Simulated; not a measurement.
# CH₄F₂N₂: trial inputs and their diagnosis

Aim: try 3 inputs for CH₄F₂N₂ as typed, read how each ends, and find what has to change.

The runs use an electronic-structure code, Gaussian basis; the settings change from run to run.

## (1) The relaxed structure

An earlier PBE0-D4 in a triple-zeta def2 set relaxation fixed the geometry.

SMILES `NC(N)(F)F`, 9 atoms, charge 0, spin multiplicity 1.

Atoms are counted from 1 here; the program's logs count them from 0.

Bond lengths: N1–C2 1.402 Å, N1–H6 1.010 Å, N1–H7 1.010 Å, C2–N3 1.402 Å, C2–F4 1.376 Å, C2–F5 1.376 Å, N3–H8 1.010 Å, N3–H9 1.010 Å. Angles: C2–N1–H6 110.6°, C2–N1–H7 111.1°, H6–N1–H7 110.9°, N1–C2–N3 111.1°, N1–C2–F4 114.1°, N1–C2–F5 107.1°, N3–C2–F4 107.1°, N3–C2–F5 114.1°, F4–C2–F5 103.3°, C2–N3–H8 110.6°, C2–N3–H9 111.1°, H8–N3–H9 110.9°.

## (2) Try 1

File in.yaml:

```yaml
crystal:
  periodic: [false, false, false]
  atoms:
    - {symbol: N, position_ang: [-0.472998, 0.976858, -0.510954]}
    - {symbol: C, position_ang: [0.375379, 0.044973, -0.424341]}
    - {symbol: N, position_ang: [-0.124498, -0.649737, 0.858822]}
    - {symbol: F, position_ang: [0.346773, -1.018380, -0.882635]}
    - {symbol: F, position_ang: [1.595103, 0.345345, -0.245011]}
    - {symbol: H, position_ang: [-1.501698, 0.507288, -0.501912]}
    - {symbol: H, position_ang: [-0.219116, 1.333149, -1.303610]}
    - {symbol: H, position_ang: [-0.242389, -0.004832, 1.516963]}
    - {symbol: H, position_ang: [0.546990, -1.281792, 1.265764]}
basis:
  gaussian: {orbitals: 6-31G}
hamiltonian: {xc: {name: B3LYP5}}
relax: {f_tol: 0.0001, max_steps: 2}
```

The run is started by

```sh
> dft run in.yaml --threads 2 --pin off --events-out ev --progress --plain --max-ram 4352MiB
```

The log of the run:

```text
Functional definition: B3LYP5
  name "B3LYP5"
  cite "Stephens, Devlin, Chabalowski & Frisch, J. Phys. Chem. 98, 11623 (1994) doi:10.1021/j100096a001"
  cite "Becke, Phys. Rev. A 38, 3098 (1988) doi:10.1103/PhysRevA.38.3098"
  cite "Lee, Yang & Parr, Phys. Rev. B 37, 785 (1988) doi:10.1103/PhysRevB.37.785"
  cite "Vosko, Wilk & Nusair, Can. J. Phys. 58, 1200 (1980) doi:10.1139/p80-159"
  parameter a0 = 0.2
  parameter ax = 0.72
  parameter ac = 0.81
  exchange = (1 - a0 - ax)*slater_x + ax*b88_x + a0*exact_x
  correlation = (1 - ac)*vwn5_c + ac*lyp_c
753 factors; integrals over basis functions are off by at most 1.5e-4 eV
mean field evaluation 1: about -9492.2337 eV, gradient 7.3e1 eV
mean field evaluation 2: about -9484.0047 eV, gradient 9.3e1 eV
mean field evaluation 4: about -9502.3478 eV, gradient 3.6e0 eV
mean field evaluation 8: about -9502.3630 eV, gradient 6.2e-2 eV
mean field -9502.36302932 eV, -349.2054003944 hartree, gradient 1.4e-5 eV, S^2 0.000000; 0 other end points of the search recorded, 0 dependent functions left out
the calculation of the forces begins
reference -9502.36317625 eV, -349.2054057941 hartree; 21, 21 occupied and 32, 32 virtual orbitals, 753 factors
relax step   1: F+E_penalty+E_count = -9502.36302932 eV  Δ(F+E_penalty+E_count) = +0.000e0 eV  max|allowed force component| = 1.682e1 eV/Å  Δτ_max = 0.0000 Å  (23 SCF iters, accepted)
these checks for a lower state are left out or cut short: starts, cluster_reference, orbital_swaps, neighbouring_geometries, increment
753 factors; integrals over basis functions are off by at most 1.4e-4 eV
mean field evaluation 16: about -9506.4798 eV, gradient 2.1e1 eV
mean field -9507.92935164 eV, -349.4099589666 hartree, gradient 5.8e-5 eV, S^2 0.000000; 0 other end points of the search recorded, 0 dependent functions left out
the calculation of the forces begins
reference -9507.92950496 eV, -349.4099646013 hartree; 21, 21 occupied and 32, 32 virtual orbitals, 753 factors
relax step   2: F+E_penalty+E_count = -9507.92935164 eV  Δ(F+E_penalty+E_count) = -5.566e0 eV  max|allowed force component| = 7.857e0 eV/Å  Δτ_max = 0.1917 Å  (28 SCF iters, accepted)
Error: geometry relaxation did not converge after 2 steps: max|allowed force component| = 7.86e0 eV/Å (threshold 1.0e-4). Raise `relax.max_steps` over both its present limit and 2, loosen `relax.f_tol`, or start from a geometry closer to equilibrium. Where this run's directory can be resumed (`checkpoint.write`), a resume goes on for up to `relax.max_steps` more
```

Wall time 1.1 s (2 threads of AMD EPYC 9B45, shared host); peak memory 0.39 GiB.

Diagnosis: The run did not converge. The relaxation is allowed too few steps for its threshold. The start was also shaken off the relaxed geometry, so there is far to go. Its coordinates are also moved off the relaxed structure. Fix: raise relax.max_steps.

## (3) Try 2

File in.yaml:

```yaml
crystal:
  periodic: [false, false, false]
  atoms:
    - {symbol: N, position_ang: [-0.400760, 0.610896, -0.372894]}
    - {symbol: C, position_ang: [0.206130, -0.159121, -0.152522]}
    - {symbol: N, position_ang: [0.033111, -0.504255, 0.749402]}
    - {symbol: F, position_ang: [0.228262, -0.758816, -0.824401]}
    - {symbol: F, position_ang: [1.103984, 0.335877, -0.148258]}
    - {symbol: H, position_ang: [-1.076837, 0.376633, -0.329918]}
    - {symbol: H, position_ang: [-0.190255, 0.806204, -0.799584]}
    - {symbol: H, position_ang: [-0.060067, -0.043813, 1.190637]}
    - {symbol: H, position_ang: [0.352676, -0.882580, 0.724240]}
basis:
  gaussian: {orbitals: cc-pVTZ-DK}
hamiltonian: {xc: {name: HF}}
correlation: {method: mp2}
```

Launched as before.

The log of the run:

```text
Functional definition: HF
  name "HF"
  cite "Fock, Z. Phys. 61, 126 (1930) doi:10.1007/BF01340294"
  parent pbe
  exchange = exact_x
  correlation = 0
1175 factors; integrals over basis functions are off by at most 1.0e-3 eV
mean field evaluation 1: about -9369.5698 eV, gradient 9.4e1 eV
mean field evaluation 2: about -9369.8222 eV, gradient 9.4e1 eV
mean field evaluation 4: about -9380.7990 eV, gradient 5.3e0 eV
mean field evaluation 8: about -9380.8488 eV, gradient 1.1e-1 eV
mean field -9380.84880190 eV, -344.7398349022 hartree, gradient 7.8e-7 eV, S^2 0.000000; 0 other end points of the search recorded, 0 dependent functions left out
5 core orbitals not correlated: weight in the atoms' cores, before any rotation towards them, 1.000 or more for the frozen orbitals, at most 0.000 for the correlated occupied ones
reference -9380.84880190 eV, -344.7398349022 hartree; 16, 16 occupied and 185, 185 virtual orbitals, 1175 factors
second order -28.85813716 eV of doubles, -0.00000000 eV of singles
Total energy: -9409.70693906 eV, -345.8003518822 hartree
Relativity: scalar
```

Wall time 1.4 s (2 threads of AMD EPYC 9B45, shared host); peak memory 0.46 GiB.

**Diagnosis.** The run converged, but a converged run isn't a right one. The geometry is squeezed well below its size. The shortest distance is 0.50 Å (N3–H9), against 1.01 Å in the relaxed molecule. Its coordinates are also moved off the relaxed structure. Its energy is no property of the relaxed molecule. To mend it, use the relaxed coordinates.

## (4) Try 3

File in.yaml:

```yaml
crystal:
  periodic: [false, false, false]
  atoms:
    - {symbol: N, position_ang: [-0.593079, 0.953141, -0.505218]}
    - {symbol: C, position_ang: [0.288370, -0.089951, -0.189468]}
    - {symbol: N, position_ang: [-0.106176, -0.744525, 0.985520]}
    - {symbol: F, position_ang: [0.397782, -1.048529, -1.170169]}
    - {symbol: F, position_ang: [1.552258, 0.450474, -0.133526]}
    - {symbol: H, position_ang: [-1.531722, 0.601157, -0.627810]}
    - {symbol: H, position_ang: [-0.285186, 1.454433, -1.326792]}
    - {symbol: H, position_ang: [-0.136094, -0.097582, 1.760477]}
    - {symbol: H, position_ang: [0.502347, -1.524918, 1.189887]}
basis:
  gaussian: {orbitals: cc-pVTZ-rifit}
magnetization: {spin_polarized: true, initial_magnetization: 0}
hamiltonian: {xc: {name: LC-wPBE}, pseudopotentials: {relativity: none}}
output: {forces: true}
```

The command is unchanged.

The log of the run, cut to the lines that bear on the results:

```text
Functional definition: LC-wPBE
  name "LC-wPBE"
  cite "Vydrov & Scuseria, J. Chem. Phys. 125, 234109 (2006) doi:10.1063/1.2409292"
  cite "Heyd & Scuseria, J. Chem. Phys. 120, 7274 (2004) doi:10.1063/1.1668634"
  cite "Ernzerhof & Perdew, J. Chem. Phys. 109, 3313 (1998) doi:10.1063/1.476928"
  cite "Perdew, Burke & Ernzerhof, Phys. Rev. Lett. 77, 3865 (1996) doi:10.1103/PhysRevLett.77.3865"
  parent pbe
[...]
1358 factors; their error is unknown
285 factors; integrals over basis functions are off by at most 9.9e-6 eV
[...]
mean field -9488.85013894 eV, -348.7088108323 hartree, gradient 1.0e-5 eV, S^2 0.000000; 0 other end points of the search recorded, 0 dependent functions left out
[...]
reference -9488.85013894 eV, -348.7088108324 hartree; 21, 21 occupied and 504, 504 virtual orbitals, 1358 factors
Total energy: -9488.85013894 eV, -348.7088108324 hartree
Atom 0 at    -0.593079     0.953141    -0.505218 Å, force     0.185429    -0.389509     0.387310 eV/Å
Atom 1 at     0.288370    -0.089951    -0.189468 Å, force     3.323294    -1.011964    -2.237920 eV/Å
Atom 2 at    -0.106176    -0.744525     0.985520 Å, force    -0.129194     0.372764    -0.424992 eV/Å
Atom 3 at     0.397782    -1.048529    -1.170169 Å, force    -0.388323     2.316429     2.535941 eV/Å
Atom 4 at     1.552258     0.450474    -0.133526 Å, force    -3.235040    -1.213186    -0.095837 eV/Å
Atom 5 at    -1.531722     0.601157    -0.627810 Å, force     0.441582     0.110733    -0.078336 eV/Å
Atom 6 at    -0.285186     1.454433    -1.326792 Å, force    -0.187708    -0.367873     0.291496 eV/Å
Atom 7 at    -0.136094    -0.097582     1.760477 Å, force     0.154078    -0.292360    -0.323112 eV/Å
Atom 8 at     0.502347    -1.524918     1.189887 Å, force    -0.164117     0.474965    -0.054550 eV/Å
Dipole moment:    -0.138780     0.042259     0.093454 e Å
```

Wall time 6.5 s (2 threads of AMD EPYC 9B45, shared host); peak memory 1.6 GiB.

**Diagnosis.** It ended without an error, which proves nothing about the input. The set cc-pVTZ-rifit is made for fitting, not for orbitals. Its energy is that of an unsuitable basis. Cure: name an orbital basis such as cc-pVTZ, and keep the fitting set for the fitting key.

## (5) Summary

| try | level | ended | cause | time |
| --- | --- | --- | --- | --- |
| 1 | B3LYP5/6-31G | not converged | the relaxation is allowed too few steps for its threshold | 1.1 s |
| 2 | MP2/cc-pVTZ-DK | converged | the geometry is squeezed well below its size | 1.4 s |
| 3 | LC-wPBE/cc-pVTZ-rifit | converged | the set cc-pVTZ-rifit is made for fitting, not for orbitals | 6.5 s |

1 not converged, 2 converged. The dangerous case is the input that converges on a wrong geometry, charge, spin, basis or grid: often only a look at the input shows it.
